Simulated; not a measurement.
**AlNaH (doublet): one geometry, many settings at angle Na2–Al1–H3 = 106.3°**

Aim: run AlNaH (doublet) at one geometry under a spread of methods and options, and see what each costs and gives.

Program: an electronic-structure code, Gaussian basis. Level of theory: the settings change from run to run. These are calculated values, not measurements.

28 further runs of the same task are left out: 16 for a known fault of the program, 7 that didn't finish, 5 set aside as unsound or not needed. Runs told in other sessions of the task aren't counted.

## 1. What is computed

The geometry derives from a PBE0/def2-TZVP stationary point (not a proven minimum). One angle is set to the value named; bond lengths are kept.

3 atoms, charge 0, spin multiplicity 2.

Atoms are counted from 1 here; the program's logs count them from 0.

Bond lengths: Al1–H3 1.640 Å.

## 2. HF (ROHF)/cc-pVDZ

File in.yaml:

```yaml
crystal:
  periodic: [false, false, false]
  atoms:
    - {symbol: Al, position_ang: [0.000000, -0.297088, 1.299684]}
    - {symbol: Na, position_ang: [0.000000, 0.298101, -1.615918]}
    - {symbol: H, position_ang: [0.000000, 1.153456, 2.065693]}
basis:
  gaussian: {orbitals: cc-pVDZ}
magnetization: {spin_polarized: false, initial_magnetization: 1}
hamiltonian: {xc: hf}
output: {forces: true, orbitals: {seedname: orbitals}}
```

Started as:

```console
$ dft run in.yaml --threads 1 --pin off --events-out ev --progress --plain --max-ram 2393MiB
```

Log:

```text
Functional definition: HF
  name "HF"
  cite "Fock, Z. Phys. 61, 126 (1930) doi:10.1007/BF01340294"
  parent pbe
  exchange = exact_x
  correlation = 0
391 factors; integrals over basis functions are off by at most 1.1e-3 eV
mean field evaluation 1: about -11001.3797 eV, gradient 6.0e0 eV
mean field evaluation 2: about -11001.3928 eV, gradient 6.1e0 eV
mean field evaluation 4: about -11001.7290 eV, gradient 4.2e-1 eV
mean field evaluation 8: about -11001.7328 eV, gradient 1.1e-1 eV
mean field evaluation 16: about -10985.4790 eV, gradient 5.6e1 eV
mean field evaluation 32: about -11001.7306 eV, gradient 8.2e-2 eV
mean field evaluation 64: about -10999.7779 eV, gradient 3.1e0 eV
mean field evaluation 96: about -11000.9410 eV, gradient 7.2e-6 eV
mean field evaluation 128: about -10985.5453 eV, gradient 1.7e1 eV
mean field -11001.73322277 eV, -404.3062386941 hartree, gradient 2.5e-5 eV, S^2 0.750000; 4 other end points of the search recorded, 0 dependent functions left out
the calculation of the forces begins
reference -11001.73322277 eV, -404.3062386941 hartree; 13, 12 occupied and 28, 29 virtual orbitals, 391 factors
Total energy: -11001.73322277 eV, -404.3062386941 hartree
Atom 0 at     0.000000    -0.297088     1.299684 Å, force     0.000000    -0.024293     0.137099 eV/Å
Atom 1 at     0.000000     0.298101    -1.615918 Å, force    -0.000000    -0.007893    -0.288224 eV/Å
Atom 2 at     0.000000     1.153456     2.065693 Å, force    -0.000000     0.032186     0.151125 eV/Å
Dipole moment:     0.000000     0.022861    -0.918475 e Å
```

It took 0.69 s on 1 thread of Arm Neoverse V1, shared host.

## 3. CCSD(T)/def2-SVPD

File in.yaml:

```yaml
crystal:
  periodic: [false, false, false]
  atoms:
    - {symbol: Al, position_ang: [0.000000, -0.297088, 1.299684]}
    - {symbol: Na, position_ang: [0.000000, 0.298101, -1.615918]}
    - {symbol: H, position_ang: [0.000000, 1.153456, 2.065693]}
basis:
  gaussian: {orbitals: def2-SVPD}
magnetization: {spin_polarized: true, initial_magnetization: 1}
hamiltonian: {xc: {name: r2SCAN}}
correlation: {method: ccsd_t, electrons: valence}
output: {forces: true}
```

The command is unchanged.

Log, shortened:

```text
Functional definition: r2SCAN
  name "r2SCAN"
  cite "Furness, Kaplan, Ning, Perdew & Sun, J. Phys. Chem. Lett. 11, 8208 (2020) doi:10.1021/acs.jpclett.0c02405"
  cite "Furness, Kaplan, Ning, Perdew & Sun, J. Phys. Chem. Lett. 11, 9248 (2020) doi:10.1021/acs.jpclett.0c03077"
  parent r2scan
[...]
450 factors; integrals over basis functions are off by at most 1.1e-3 eV
[...]
mean field -11022.47940104 eV, -405.0686466834 hartree, gradient 5.9e-6 eV, S^2 0.770082; 9 other end points of the search recorded, 0 dependent functions left out
6 core orbitals not correlated: weight in the atoms' cores, before any rotation towards them, 1.000 or more for the frozen orbitals, at most 0.000 for the correlated occupied ones
reference -10997.92082213 eV, -404.1661355549 hartree; 7, 6 occupied and 37, 38 virtual orbitals, 450 factors
second order -1.73825697 eV of doubles, -0.09081052 eV of singles
cycle   1  -2.18180164 eV  change   -3.5e-1 eV  update   6.5e-2
[...]
cycle  18  -2.36846042 eV  change    1.3e-8 eV  update   2.6e-7
perturbative correction -0.06435683 eV, -0.0023650698 hartree
[...]
Total energy: -11000.35363938 eV, -404.2555399397 hartree
Atom 0 at     0.000000    -0.297088     1.299684 Å, force    -0.000000     0.010888     0.071844 eV/Å
Atom 1 at     0.000000     0.298101    -1.615918 Å, force    -0.000000    -0.016629    -0.183658 eV/Å
Atom 2 at     0.000000     1.153456     2.065693 Å, force    -0.000000     0.005740     0.111814 eV/Å
Dipole moment:    -0.000000     0.038070    -1.103534 e Å
```

It took 26 s on 1 thread of Arm Neoverse V1, shared host.

From the report: ⟨S²⟩ of the determinant 0.770 (pure doublet: 0.75); correlation -2.4328 eV; T1 0.016; largest double amplitude 0.06. The orbitals are Kohn-Sham ones, so correlation energy and T1 don't compare with those on Hartree-Fock orbitals.

## 4. BCCD/cc-pVDZ

File in.yaml:

```yaml
crystal:
  periodic: [false, false, false]
  atoms:
    - {symbol: Al, position_ang: [0.000000, -0.297088, 1.299684]}
    - {symbol: Na, position_ang: [0.000000, 0.298101, -1.615918]}
    - {symbol: H, position_ang: [0.000000, 1.153456, 2.065693]}
basis:
  gaussian: {orbitals: cc-pVDZ}
magnetization: {spin_polarized: false, initial_magnetization: 1}
hamiltonian: {xc: {name: PBE0}}
correlation: {method: bccd, electrons: all}
accuracy: high
scf: {lower_state_search: off}
```

Launched as before.

Log, shortened:

```text
Functional definition: PBE0
  name "PBE0"
  cite "Adamo & Barone, J. Chem. Phys. 110, 6158 (1999) doi:10.1063/1.478522"
  cite "Perdew, Burke & Ernzerhof, Phys. Rev. Lett. 77, 3865 (1996) doi:10.1103/PhysRevLett.77.3865"
  parent pbe
[...]
847 factors; integrals over basis functions are off by at most 3.2e-9 eV
[...]
mean field -11021.92428038 eV, -405.0482463754 hartree, gradient 1.5e-8 eV, S^2 0.750000; 0 other end points of the search recorded, 0 dependent functions left out
reference -11001.60188454 eV, -404.3014121032 hartree; 13, 12 occupied and 28, 29 virtual orbitals, 847 factors
second order -1.89334604 eV of doubles, -0.15820803 eV of singles
cycle   1  -2.41281536 eV  change   -3.6e-1 eV  update   6.4e-2
[...]
cycle  28  -2.58395663 eV  change   6.3e-10 eV  update   1.8e-9
Total energy: -11004.18584117 eV, -404.3963707579 hartree
Checks for a lower state left out: stability, starts, cluster_reference, orbital_swaps, neighbouring_geometries, increment
```

Run time: 10 s. Hardware: 1 thread of Arm Neoverse V1, shared host.

From the report: correlation -2.5840 eV; largest double amplitude 0.05.

## 5. MRCISD+Q(relaxed)(5,7)/cc-pVDZ

File in.yaml:

```yaml
crystal:
  periodic: [false, false, false]
  atoms:
    - {symbol: Al, position_ang: [0.000000, -0.297088, 1.299684]}
    - {symbol: Na, position_ang: [0.000000, 0.298101, -1.615918]}
    - {symbol: H, position_ang: [0.000000, 1.153456, 2.065693]}
basis:
  gaussian: {orbitals: cc-pVDZ, point_charges: [{charge: -0.50, position_ang: [3.402, 0.945, -0.869]}]}
magnetization: {spin_polarized: false, initial_magnetization: 1}
hamiltonian: {pseudopotentials: {relativity: scalar}}
correlation: {method: fic_mrcisd_q_relaxed, electrons: outside_noble_gas, active_space: {window: {electrons: 5, orbitals: 7}}}
scf: {lower_state_search: light}
```

Launched as before.

Log, shortened:

```text
Functional definition: HF
  name "HF"
  cite "Fock, Z. Phys. 61, 126 (1930) doi:10.1007/BF01340294"
  parent pbe
[...]
391 factors; integrals over basis functions are off by at most 1.1e-3 eV
[...]
mean field -11017.98683307 eV, -404.9035478555 hartree, gradient 1.4e-6 eV, S^2 0.750000; 5 other end points of the search recorded, 0 dependent functions left out
reference -11017.98683307 eV, -404.9035478555 hartree; 13, 12 occupied and 28, 29 virtual orbitals, 391 factors
state -11019.28505858 eV, -404.9512567633 hartree
contracted CI cycle   1: correlation -0.00000000 eV, -0.0000000000 hartree, residual 5.92e0 eV
contracted CI cycle   2: correlation -0.87121139 eV, -0.0320164282 hartree, residual 1.83e0 eV
contracted CI cycle   3: correlation -0.96711534 eV, -0.0355408334 hartree, residual 8.97e-1 eV
[...]
contracted CI cycle   8: correlation -1.04702745 eV, -0.0384775492 hartree, residual 6.43e-2 eV
contracted CI cycle   9: correlation -1.04716020 eV, -0.0384824275 hartree, residual 3.71e-2 eV
contracted CI cycle  10: correlation -1.04720115 eV, -0.0384839323 hartree, residual 1.83e-2 eV
contracted CI cycle  11: correlation -1.04721152 eV, -0.0384843134 hartree, residual 9.34e-3 eV
contracted CI cycle  12: correlation -1.04721425 eV, -0.0384844140 hartree, residual 5.13e-3 eV
contracted CI cycle  13: correlation -1.04721505 eV, -0.0384844431 hartree, residual 2.74e-3 eV
contracted CI cycle  14: correlation -1.04721528 eV, -0.0384844518 hartree, residual 1.51e-3 eV
contracted CI cycle  15: correlation -1.04721536 eV, -0.0384844545 hartree, residual 8.18e-4 eV
state -11019.25155742 eV, -404.9500256181 hartree; corrected -11020.34576810 eV, -404.9902371191 hartree
state -11019.28505858 eV, -404.9512567633 hartree; corrected -11020.34925214 eV, -404.9903651551 hartree
Total energy: -11020.34925214 eV, -404.9903651551 hartree
Relativity: scalar
```

Wall time 7.5 s (1 thread of Arm Neoverse V1, shared host).

From the report: 735 determinants; active occupations 1.97, 1.89, 1.00, 0.06, 0.05, 0.02, 0.01.

## 6. CCSDTQ on ROHF/STO-3G

File in.yaml:

```yaml
crystal:
  periodic: [false, false, false]
  atoms:
    - {symbol: Al, position_ang: [0.000000, -0.297088, 1.299684]}
    - {symbol: Na, position_ang: [0.000000, 0.298101, -1.615918]}
    - {symbol: H, position_ang: [0.000000, 1.153456, 2.065693]}
basis:
  gaussian: {orbitals: STO-3G}
magnetization: {spin_polarized: false, initial_magnetization: 1}
correlation: {method: ccsdtq, electrons: valence, diis_vectors: 2}
scf: {lower_state_search: off}
```

The command is unchanged.

Log, shortened:

```text
Functional definition: HF
  name "HF"
  cite "Fock, Z. Phys. 61, 126 (1930) doi:10.1007/BF01340294"
  parent pbe
[...]
298 factors; integrals over basis functions are off by at most 1.2e-7 eV
[...]
mean field -10863.06386714 eV, -399.2102338684 hartree, gradient 2.0e-6 eV, S^2 0.750000; 0 other end points of the search recorded, 0 dependent functions left out
6 core orbitals not correlated, not the lowest: weight in the atoms' cores, before any rotation towards them, 1.000 or more for the frozen orbitals, at most 0.000 for the correlated occupied ones
reference -10863.06386714 eV, -399.2102338684 hartree; 7, 6 occupied and 6, 7 virtual orbitals, 298 factors
second order -1.83503311 eV of doubles, -0.05871070 eV of singles
cycle   1  -2.11392779 eV  change   -2.2e-1 eV  update   6.7e-2
[...]
cycle  21  -2.41412213 eV  change   -4.0e-7 eV  update   1.4e-6
Total energy: -10865.47798928 eV, -399.2989512204 hartree
Checks for a lower state left out: stability, starts, cluster_reference, orbital_swaps, neighbouring_geometries, increment
```

Run time: 50 s. Hardware: 1 thread of Arm Neoverse V1, shared host; peak memory 0.62 GiB.

From the report: correlation -2.4141 eV; T1 0.024; largest double amplitude 0.10.

## 7. The runs in one table

Where basis and cores are those of an earlier FCI/cc-pVDZ run (-11004.0974 eV), and the records show the same count of frozen orbitals and kind of state, the miss against it is given; a blank cell means that this couldn't be shown.

```tsv
level	correlated	functions	energy (eV)	from FCI (meV)	time
HF (ROHF)/cc-pVDZ		41	-11001.7332	2364.2	0.69 s
CCSD(T)/def2-SVPD (on r2SCAN orbitals)	valence	50	-11000.3536		26 s
BCCD/cc-pVDZ (on PBE0 orbitals)	all	41	-11004.1858		10 s
MRCISD+Q(relaxed)(5,7)/cc-pVDZ (beside a point charge, relativity set)	outside noble gas	41	-11020.3493		7.5 s
CCSDTQ on ROHF/STO-3G	valence	19	-10865.4780		50 s
```

## 8. Results

| quantity | value |
| --- | --- |
| runs | 5 |
| quickest | HF (ROHF)/cc-pVDZ, 0.69 s |
| slowest | CCSDTQ on ROHF/STO-3G, 50 s |

What this shows: Total energies in different bases, with other cores or another treatment of relativity can't be set against each other. CCSDTQ on ROHF/STO-3G took 72 times as long as HF (ROHF)/cc-pVDZ; the jobs differ in more than the method. Hartree-Fock, CASSCF and CASCI lack dynamic correlation by design.
